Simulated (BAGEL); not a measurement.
# N2 (nitrogen) at CASPT2(10,8)/def2-TZVPPD (density fitting with qzvpp-jkfit)

What is the vertical ionisation energy of N2 (nitrogen) at CASPT2(10,8)/def2-TZVPPD (density fitting with qzvpp-jkfit)? 

Program for the calculation: BAGEL 1.2.2.

7 further runs of the same task are left out: 7 set aside as unsound or not needed.

**Experimental background.**

From NIST CCCBDB, for the gas: vertical ionisation energy 15.58 eV.

How close the calculation comes is told below.

### 1 Starting point

N2 has 2 atoms, charge 0, and is taken as a singlet. As SMILES, `N#N`. Geometry: relaxed at PBE0-D4/def2-TZVP.

Bond lengths: N1–N2 1.090 Å.

### 2 The energy at CASPT2(10,8)/def2-TZVPPD (density fitting with qzvpp-jkfit)

File input.json:

```json
{ "bagel": [

{
  "title": "molecule",
  "basis": "def2-tzvppd.json",
  "df_basis": "qzvpp-jkfit",
  "angstrom": "true",
  "geometry": [
    { "atom": "N", "xyz": [       0.465500,      -0.150300,       0.239800 ] },
    { "atom": "N", "xyz": [      -0.465500,       0.150300,      -0.239800 ] }
  ]
},

{ "title": "hf" },

{ "title": "casscf", "nstate": 1, "nact": 8, "nclosed": 2, "nspin": 0, "maxiter": 200, "natocc": "true" },

{ "title": "print", "file": "orbitals.molden", "orbitals": "true" },

{ "title": "smith", "method": "caspt2", "ms": "true", "xms": "true", "sssr": "true", "shift": 0.0, "ncore": 2 }

]}
```

The basis set def2-TZVPPD is read from a file made from the Basis Set Exchange's data (not shown).

Started as:

```sh
$ BAGEL_NUM_THREADS=1 BAGEL input.json > input.out
```

The log of the run:

```text
* using 1 threads per process

  ===============================================================
  ===============================================================

  *** Geometry ***

  { "atom" : "N", "xyz" : [      0.879668,     -0.284026,      0.453156 ] },
  { "atom" : "N", "xyz" : [     -0.879668,      0.284026,     -0.453156 ] },

  Number of auxiliary basis functions:      154

  Since a DF basis is specified, we compute 2- and 3-index integrals:
    o Being stored without compression. Storage requirement is 0.007 GB

  Number of basis functions:       74
  Number of electrons      :       14

    * METHOD: MOLECULE                             0.02

  *** RHF ***

  === Nuclear Repulsion ===
    23.7983417694

      * DIIS with orbital gradients will be used.

  === RHF iteration (def2-tzvppd.json) ===
      0       -108.95148183          0.01357992           0.00
      1       -108.98699992          0.00416871           0.00
      2       -108.98964681          0.00076964           0.00
      3       -108.98980535          0.00005696           0.00
      4       -108.98980615          0.00000710           0.00
      5       -108.98980617          0.00000086           0.00
      6       -108.98980617          0.00000024           0.00
      7       -108.98980617          0.00000002           0.00
      8       -108.98980617          0.00000000           0.00
    * SCF iteration converged.

    * Permanent dipole moment:
           (    0.000000,    -0.000000,     0.000000) a.u.

    * METHOD: HF                                   0.03

  ---------------------------
      CASSCF calculation
  ---------------------------

    * nstate   :      1
    * nclosed  :      2
    * nact     :      8
    * nvirt    :     64
  === CASSCF iteration (def2-tzvppd.json) ===

    * Using the second-order algorithm

      0  0      -109.04023946     5.13e-03      0.01

      1  0      -109.09596228     2.30e-03      0.03

      2  0      -109.10543898     6.58e-04      0.03

      3  0      -109.10597164     7.21e-05      0.03

      4  0      -109.10597492     1.39e-05      0.03

      5  0      -109.10597501     4.53e-06      0.03

      6  0      -109.10597502     1.53e-06      0.03

      7  0      -109.10597502     5.08e-07      0.03

      8  0      -109.10597502     1.66e-07      0.03

      9  0      -109.10597502     5.30e-08      0.03

     10  0      -109.10597502     1.78e-08      0.03

     11  0      -109.10597502     1.83e-08      0.03

     12  0      -109.10597502     5.26e-08      0.03

     13  0      -109.10597502     1.58e-07      0.03

     14  0      -109.10597502     4.72e-07      0.03

     15  0      -109.10597502     1.42e-06      0.03

     16  0      -109.10597507     4.25e-06      0.03

     17  0      -109.10597546     1.27e-05      0.03

     18  0      -109.10597898     3.82e-05      0.03

     19  0      -109.10601057     1.14e-04      0.03

     20  0      -109.10628968     3.39e-04      0.03

     21  0      -109.10843889     9.06e-04      0.03

     22  0      -109.11656301     1.51e-03      0.03

     23  0      -109.12685154     1.61e-03      0.03

     24  0      -109.13383226     1.11e-03      0.03

     25  0      -109.13603002     5.12e-04      0.03

     26  0      -109.13634879     1.89e-04      0.03

     27  0      -109.13638305     6.49e-05      0.03

     28  0      -109.13638665     2.19e-05      0.03

     29  0      -109.13638704     7.35e-06      0.03

     30  0      -109.13638708     2.45e-06      0.03

     31  0      -109.13638708     8.15e-07      0.03

     32  0      -109.13638708     2.71e-07      0.03

     33  0      -109.13638708     8.97e-08      0.03

     34  0      -109.13638708     2.97e-08      0.03

     35  0      -109.13638708     9.84e-09      0.03

    * Second-order optimization converged. *

     guess   0:   closed 11111...             open ........

  === FCI iteration ===

      0  0      -108.98712514     1.08e-02      0.00
      1  0      -109.12014861     3.98e-03      0.00
      2  0      -109.13542465     9.51e-04      0.00
      3  0      -109.13634692     2.03e-04      0.00
      4  0      -109.13638391     5.81e-05      0.00
      5  0      -109.13638686     1.38e-05      0.00
      6  0      -109.13638706     3.80e-06      0.00
      7  0      -109.13638708     1.54e-06      0.00
      8  0      -109.13638708     5.16e-07      0.00
      9  0      -109.13638708     1.30e-07      0.00
     10  0      -109.13638708     3.21e-08      0.00
     11  0      -109.13638708     7.84e-09      0.00
     12  0      -109.13638708     2.93e-09      0.00
     13  0      -109.13638708     8.46e-10      0.00
     14  0      -109.13638708     1.60e-10      0.00
     15  0 *    -109.13638708     3.24e-11      0.00

     * ci vector, state   0, <S^2> = -0.0000
       22222...    -0.9642795712
       2222.2..     0.1089365516
       222.2.2.     0.1089365516
       222baba.    -0.0687682521
       222abab.    -0.0687682521

    * METHOD: CASSCF                               1.11

    * METHOD: PRINT                                0.01

  === SMITH program ===

    * freezing 2 orbitals

    * Approximate memory requirement for SMITH calulation per MPI process:
      o Storage requirement for T-amplitude, lambda, and residual is 0.00 GB
      o Storage requirement for MO integrals is 0.00 GB
    * Calculating and saving rdm4f

    * Zeroth order energy : state  0       -7.9670306955

    * CASPT2 iteration is performed using redundant basis

      ---- iteration ----

        0    -0.21967682     0.00711019      0.13
        1    -0.22067790     0.00058855      0.09
        2    -0.22069026     0.00005854      0.09
        3    -0.22069034     0.00000544      0.09
        4    -0.22069035     0.00000057      0.09

      -------------------

    * CASPT2 energy : state  0     -109.3570774283
        reference weight              0.9498114761

    * METHOD: SMITH                                1.03

  ===============================================================
```

Wall time 2.4 s (1 thread of AMD EPYC 9R45 (Zen 5), shared host); peak memory 0.21 GiB.

### 3 The doublet cation, same level

File caspt2.json:

```json
{ "bagel" : [

{
  "title" : "molecule",
  "basis" : "def2-tzvppd.json",
  "df_basis" : "qzvpp-jkfit",
  "angstrom" : "true",
  "geometry" : [
    { "atom" : "N", "xyz" : [       0.465500,      -0.150300,       0.239800 ] },
    { "atom" : "N", "xyz" : [      -0.465500,       0.150300,      -0.239800 ] }
  ]
},

{ "title" : "hf", "charge" : 2 },

{ "title" : "casscf", "nstate" : 1, "nact" : 8, "nclosed" : 2, "charge" : 1, "nspin" : 1, "maxiter" : 200, "natocc" : "true" },

{ "title" : "print", "file" : "orbitals.molden", "orbitals" : "true" },

{ "title" : "smith", "method" : "caspt2", "ms" : "true", "xms" : "true", "sssr" : "true", "shift" : 0.0, "ncore" : 2 }

]}
```

The basis set def2-TZVPPD is read from a file made from the Basis Set Exchange's data (not shown).

Started as:

```sh
$ BAGEL_NUM_THREADS=1 BAGEL caspt2.json > caspt2.out
```

The log of the run:

```text
* using 1 threads per process

  ===============================================================
  ===============================================================

  *** Geometry ***

  { "atom" : "N", "xyz" : [      0.879668,     -0.284026,      0.453156 ] },
  { "atom" : "N", "xyz" : [     -0.879668,      0.284026,     -0.453156 ] },

  Number of auxiliary basis functions:      154

  Since a DF basis is specified, we compute 2- and 3-index integrals:
    o Being stored without compression. Storage requirement is 0.007 GB

  Number of basis functions:       74
  Number of electrons      :       14

    * METHOD: MOLECULE                             0.02

  *** RHF ***

  === Nuclear Repulsion ===
    23.7983417694

      * DIIS with orbital gradients will be used.

  === RHF iteration (def2-tzvppd.json) ===
      0       -107.23258880          0.02020483           0.00
      1       -107.31091891          0.00415450           0.00
      2       -107.31322330          0.00049732           0.00
      3       -107.31331461          0.00008234           0.00
      4       -107.31331634          0.00001041           0.00
      5       -107.31331636          0.00000141           0.00
      6       -107.31331636          0.00000028           0.00
      7       -107.31331636          0.00000004           0.00
      8       -107.31331636          0.00000000           0.00
    * SCF iteration converged.

    * Permanent dipole moment:
           (    0.000000,    -0.000000,     0.000000) a.u.

    * METHOD: HF                                   0.03

  ---------------------------
      CASSCF calculation
  ---------------------------

    * nstate   :      1
    * nclosed  :      2
    * nact     :      8
    * nvirt    :     64
  === CASSCF iteration (def2-tzvppd.json) ===

    * Using the second-order algorithm

      0  0      -108.47399217     2.61e-02      0.02

      1  0      -108.51199084     1.20e-03      0.03

      2  0      -108.51752827     2.39e-04      0.03

[... 51 lines of this table left out ...]

     29  0      -108.60932794     3.69e-09      0.04

    * Second-order optimization converged. *

     guess   0:   closed 111.1...             open ...1....

  === FCI iteration ===

      0  0      -108.40825785     8.50e-03      0.00
      1  0      -108.52559732     2.87e-03      0.00
      2  0      -108.53630390     7.88e-04      0.00
      3  0      -108.53693165     3.37e-04      0.00
      4  0      -108.53705546     1.09e-04      0.00
      5  0      -108.53706947     2.63e-05      0.00
[... 12 lines of this table left out ...]
     18  0      -108.54444068     6.60e-03      0.00
     19  0      -108.60439317     1.77e-03      0.00
    ** throwing out 1 trial vectors **
     20  0      -108.60877442     6.07e-04      0.00

    ** throwing out 1 trial vectors **
     21  0      -108.60924749     2.03e-04      0.00

    ** throwing out 1 trial vectors **
     22  0      -108.60930976     8.81e-05      0.00

    ** throwing out 1 trial vectors **
     23  0      -108.60932162     4.26e-05      0.00

    ** throwing out 1 trial vectors **
     24  0      -108.60932522     2.80e-05      0.00

    ** throwing out 1 trial vectors **
     25  0      -108.60932711     1.84e-05      0.00

    ** throwing out 1 trial vectors **
     26  0      -108.60932781     9.21e-06      0.00

    ** throwing out 1 trial vectors **
     27  0      -108.60932791     4.03e-06      0.00

    ** throwing out 1 trial vectors **
     28  0      -108.60932792     3.05e-06      0.00
    ** throwing out 1 trial vectors **
     29  0      -108.60932793     1.30e-06      0.00
    ** throwing out 1 trial vectors **
     30  0      -108.60932791     5.22e-07      0.00
    ** throwing out 1 trial vectors **
     31  0      -108.60932794     2.31e-07      0.00
    ** throwing out 1 trial vectors **
     32  0      -108.60932794     7.98e-08      0.00
    ** throwing out 1 trial vectors **
     33  0      -108.60932794     3.77e-08      0.00
    ** throwing out 1 trial vectors **
     34  0      -108.60932794     2.37e-08      0.00
    ** throwing out 1 trial vectors **
     35  0      -108.60932794     1.74e-08      0.00
    ** throwing out 1 trial vectors **
     36  0      -108.60932794     8.34e-09      0.00
    ** throwing out 1 trial vectors **
     37  0      -108.60932794     2.96e-09      0.00
    ** throwing out 1 trial vectors **
     38  0      -108.60932794     9.80e-10      0.00
    ** throwing out 1 trial vectors **
     39  0      -108.60932794     3.03e-10      0.00
    ** throwing out 1 trial vectors **
     40  0 *    -108.60932794     9.17e-11      0.00

     * ci vector, state   0, <S^2> = 0.7500
       2222a...    -0.9392721549
       2a2b2a..     0.1189815116
       2ab22.a.     0.1189815116
       222.a2..    -0.1172160121
       22.2a.2.    -0.1172160121
       22baaba.    -0.0713184929
       22abaab.    -0.0713184929
       2b2a2a..     0.0673909172
       2ba22.a.     0.0673909172
       2.22a2..    -0.0603041099
       2.22a.2.    -0.0603041099
       2aa22.b.     0.0515905944
       2a2a2b..     0.0515905944

    * METHOD: CASSCF                               2.45

    * METHOD: PRINT                                0.01

  === SMITH program ===

    * freezing 2 orbitals

    * Approximate memory requirement for SMITH calulation per MPI process:
      o Storage requirement for T-amplitude, lambda, and residual is 0.00 GB
      o Storage requirement for MO integrals is 0.00 GB
    * Calculating and saving rdm4f

    * Zeroth order energy : state  0      -10.5921511404

    * CASPT2 iteration is performed using redundant basis

      ---- iteration ----

        0    -0.18666042     0.00509721      0.13
        1    -0.18722914     0.00031076      0.06
        2    -0.18723351     0.00002665      0.06
        3    -0.18723353     0.00000201      0.06
        4    -0.18723353     0.00000019      0.06

      -------------------

    * CASPT2 energy : state  0     -108.7965614730
        reference weight              0.9562922070

    * METHOD: SMITH                                0.97

  ===============================================================
```

Wall time 3.9 s (1 thread of AMD EPYC 9R45 (Zen 5), shared host); peak memory 0.25 GiB.

### 4 Results

At CASPT2(10,8)/def2-TZVPPD (density fitting with qzvpp-jkfit), 2 core orbitals frozen:

| quantity | value |
| --- | --- |
| singlet N2: total energy | -109.35708 Eh |
| doublet cation: total energy | -108.79656 Eh |
| vertical ionisation energy (to the doublet cation) | 15.252 eV |

What this shows: The vertical ionisation energy comes to 15.25 eV (1472 kJ/mol). The measured vertical value is 15.58 eV (NIST CCCBDB): this level is 0.33 eV (2.1 %) too low.
